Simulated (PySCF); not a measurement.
**CH4O (methanol): G0W0@SVWN5/def2-SVP**

Wanted: quasiparticle energies of CH4O (methanol). Input form: a Python script.

Program for the calculation: PySCF 2.14.0.

5 further runs of the same task are left out: 5 set aside as unsound or not needed.

## 1. Starting point

The species is CH4O (6 atoms), meant as a singlet with charge 0. As SMILES, `CO`. The coordinates come from a PBE0-D4/def2-TZVP relaxation.

Bond lengths: C1–O2 1.409 Å, C1–H3 1.090 Å, C1–H4 1.097 Å, C1–H5 1.097 Å, O2–H6 0.959 Å. Angles: C1–O2–H6 108.5°, O2–C1–H3 107.0°, O2–C1–H4 112.4°, O2–C1–H5 112.4°, H3–C1–H4 108.1°, H3–C1–H5 108.1°, H4–C1–H5 108.6°.

## 2. Quasiparticle energies at G0W0@SVWN5/def2-SVP

Contents of job.py:

```python
from pyscf import gto, dft, gw

mol = gto.Mole()
mol.atom = '''
C     -0.088400    -0.207400    -0.275700
O     -0.165000     0.316500     1.030100
H     -0.864700    -0.968400    -0.360900
H      0.878800    -0.683600    -0.479200
H     -0.272700     0.554400    -1.043400
H      0.512100     0.988500     1.129100
'''
mol.verbose = 4
mol.charge = 0
mol.basis = 'def2-svp'
mol.max_memory = 1860
mol.build()

calc0 = dft.RKS(mol)
calc0.xc = 'svwn'
calc0.conv_tol = 1e-05
calc0.grids.level = 4
calc0.kernel()

e_final = calc0.e_tot
print('E(%s) = %.9f' % ('SVWN5', e_final))

nocc = mol.nelec[0]
orbs = list(range(max(0, nocc - 2), min(mol.nao, nocc + 2)))
mygw = gw.GW(calc0, freq_int='ac')
mygw.orbs = orbs
mygw.kernel()
print('orbital   mean field (eV)   quasiparticle (eV)')
for p in orbs:
    print('%4d %12.4f %12.4f' % (p + 1, calc0.mo_energy[p] * 27.211386, mygw.mo_energy[p] * 27.211386))
```

Command:

```sh
$ OMP_NUM_THREADS=1 python job.py
```

**Question.** What will come out? Wanted: ground-state or mean-field energy; dipole moment; HOMO energy; LUMO energy; HOMO–LUMO gap; quasiparticle HOMO; quasiparticle LUMO.

Computed results:

At G0W0@SVWN5/def2-SVP, 2 core orbitals frozen:

```
                                quantity          value
       ground-state or mean-field energy  -114.69344 Eh
 dipole moment (SVWN5 Kohn–Sham density)         1.62 D
  HOMO energy (SVWN5 Kohn–Sham orbitals)       -5.79 eV
  LUMO energy (SVWN5 Kohn–Sham orbitals)        0.83 eV
HOMO–LUMO gap (SVWN5 Kohn–Sham orbitals)        6.61 eV
                      quasiparticle HOMO       -9.81 eV
                      quasiparticle LUMO        4.27 eV
```

Mulliken charges of the mean-field density run from -0.32 on O2 to +0.18 on H6. The measured dipole moment is 1.70 D (NIST CCCBDB); the computed value is 0.08 D (5 %) too low.

**Sources of the measured values.**

From NIST CCCBDB, for the gas: dipole moment 1.7 D.

Run time: the PySCF run behind this (6 atoms in its input) needed 2.7 s of wall time on one thread of Arm Neoverse V1. The host was shared with other jobs.
